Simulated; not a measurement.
fcc Pd, treated with r²SCAN (plane waves, PAW).

Settings: plane-wave cutoff 560 eV, 24×24×24 k mesh, Fermi–Dirac smearing 0.05 eV, scalar-relativistic PAW data made under PBE.

Energies at three volumes about the minimum:

```csv
V (Å³/atom),E − E_lowest (meV/atom)
14.630,3.53
14.928,0.00
15.227,3.36
```

Question: Fit a parabola by hand: where is the minimum, what lattice constant follows, and what is the bulk modulus?

Answer: Slopes: (0.00 − 3.53)/(14.928 − 14.630) = -11.846 and (3.36 − 0.00)/(15.227 − 14.928) = 11.237 meV/Å³. Curvature E″ = 2 × (11.237 − (-11.846))/(15.227 − 14.630) = 77.330 meV/Å⁶. From the middle of the first interval, the slope vanishes at V0 = 14.7790 − (-11.846)/77.330 = 14.932 Å³/atom. B = V0 E″ = 14.932 × 77.330 meV/Å³ × 0.1602 GPa per meV/Å³ = 185 GPa. With 4 atoms in the cube, a = (4 × 14.932)^(1/3) = 3.909 Å. The full Birch–Murnaghan fit to all volumes gives V0 = 14.926 Å³/atom and B0 = 185 GPa.

Measured, for comparison: bulk modulus 195 GPa (zero-point energy and finite temperature contributions removed, our sources range from 187 to 198; as tabulated in doi:10.1021/acs.jctc.3c00612); lattice constant a 3.876 Å (static lattice: zero-point anharmonic expansion removed; as tabulated in Mejia-Rodriguez and Trickey (2018), arXiv:1807.09216). Computed (rounded) less measured: bulk modulus -5 % (-1 % to -7 % over the range).
